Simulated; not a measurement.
According to the unnamed program at the PBE level (PAW), Ga₂O₃ in the monoclinic phase (C2/m; Pearson symbol mS20) relaxes to a = 12.455 Å, b = 3.083 Å, c = 5.877 Å, β = 103.7°. Ga on 4i has 6 nearest neighbours from 1.97 Å (octahedral); Ga on 4i has 4 nearest neighbours from 1.86 Å (tetrahedral); O on 4i has 3 nearest neighbours from 1.86 Å (trigonal planar). Against the elements it lies at -1809 meV/atom, with no fitted shifts.

The Kohn–Sham gap is 2.01 eV (smallest direct gap 2.03 eV).

Measured, for comparison: gap (eV) 4.85 [ARPES, indirect, as cited; room temperature; as given in Kelsey A. Mengle, Guangsha Shi, Dylan Bayerl et al., Applied Physics Letters (2016), arXiv:1902.02681] against 2.01 (no spin–orbit coupling). The calculation is for a static lattice.

The PBE relaxation kept the symmetry of its start. The references are the lowest solids computed at this level, not always the standard phases (solids in place of the gases). Spin–orbit coupling is left out wherever it is not named.

Potentials: the later of the program's two PAW sets.
